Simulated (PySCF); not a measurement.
# HNO (SMILES N=O) at HF/3-21G

What is the energy change on altering one bond length of HNO at HF/3-21G? 

The calculation is run with PySCF 2.14.0.

2 further runs of the same task are left out: 2 set aside as unsound or not needed.

**The experiment to reproduce.**

NIST CCCBDB quotes, for the gas: dipole moment 1.67 D.

The results are compared with them further down.

**1. The molecule**

The species is HNO (3 atoms), meant as a singlet with charge 0. SMILES: `N=O`. Geometry: relaxed at PBE0-D4/def2-TZVP.

Bond lengths: N1–O2 1.190 Å, N1–H3 1.063 Å. Angles: O2–N1–H3 108.9°.

**2. A single-point energy at HF/3-21G**

run.py reads:

```python
from pyscf import gto, scf

system = gto.Mole()
system.atom = 'N -0.283700 0.312790 -0.117160; O 0.755300 0.397200 0.456500; H -0.471600 -0.709980 -0.339350'
system.charge = 0
system.basis = '3-21g'
system.spin = 0
system.verbose = 3
system.max_memory = 1860
system.build()

myscf = scf.RHF(system)
myscf.conv_tol = 1e-10
myscf.kernel()
if not myscf.converged:
    myscf = myscf.newton().run(myscf.mo_coeff, myscf.mo_occ)

e_final = myscf.e_tot
print('E(%s) = %.9f' % ('HF', e_final))
```

On the command line:

```console
$ OMP_NUM_THREADS=1 python run.py
```

Standard output:

```text
converged SCF energy = -129.036829617709
E(HF) = -129.036829618
```

Wall time 0.6 s (1 thread of Arm Neoverse V1, shared host); peak memory 0.099 GiB.

**3. The distorted shape**

job.py reads:

```python
from pyscf import gto

mol = gto.M(
    atom=[
    ('N', (-0.227324, 0.619652, -0.050496)),
    ('O', (0.811676, 0.704062, 0.523164)),
    ('H', (-0.471600, -0.709980, -0.339350)),
],
    spin=0,
    verbose=3,
    max_memory=1860,
    basis='3-21g',
)

hf = mol.RHF()
hf.conv_tol = 1e-10
hf.kernel()
if not hf.converged:
    hf = hf.newton().run(hf.mo_coeff, hf.mo_occ)

etot = hf.e_tot
print('E = %.10f Eh' % etot)
```

On the command line:

```console
$ OMP_NUM_THREADS=1 python job.py
```

Standard output:

```text
converged SCF energy = -129.000016529673
E = -129.0000165297 Eh
```

It took 0.7 s on 1 thread of Arm Neoverse V1, shared host; peak memory 0.12 GiB.

**4. Summary of results**

Level: HF/3-21G.

| quantity | value |
| --- | --- |
| first shape: total energy | -129.03683 Eh |
| first shape: dipole moment | 2.14 D |
| first shape: HOMO energy | -11.20 eV |
| first shape: LUMO energy | 2.99 eV |
| first shape: HOMO–LUMO gap | 14.19 eV |
| distorted shape: total energy | -129.00002 Eh |
| distorted shape: dipole moment | 1.47 D |
| distorted shape: HOMO energy | -10.74 eV |
| distorted shape: LUMO energy | 2.63 eV |
| distorted shape: HOMO–LUMO gap | 13.37 eV |
| energy change with the N1–H3 bond stretched from 1.063 to 1.382 Å | 1.002 eV |

With the N1–H3 bond stretched from 1.063 to 1.382 Å the energy rises by 1.00 eV (23 kcal/mol). The first shape isn't relaxed at this level, so the change isn't measured from a minimum. The measured dipole moment is 1.67 D (NIST CCCBDB); the computed value is 0.47 D (28 %) too high.
